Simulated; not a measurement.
### Question
NaI (rock salt, space group No. 225) is relaxed with r²SCAN (plane waves, PAW). What lattice parameters of the conventional cell result?

### Answer
a = 6.461 Å.

### Question
Is it a metal or does it have a gap at this level?

### Answer
A gap of 4.45 eV, direct.

Measured, for comparison: gap (eV) 5.90 [temperature not stated; as given in arXiv:2211.14644] against 4.45; a (Å) 6.409 [0 K or low temperature; as given in Klaus Doll, Hermann Stoll, Physical review. B, Condensed matter (1998), arXiv:cond-mat/9801031] against 6.461. The calculation is for a static lattice.

Space group Fm-3m (rock salt). The r²SCAN relaxation kept the symmetry of its start; phonons on a q-mesh show no instability. Spin–orbit coupling is left out wherever it is not named.

Potentials: the later of the program's two PAW sets.
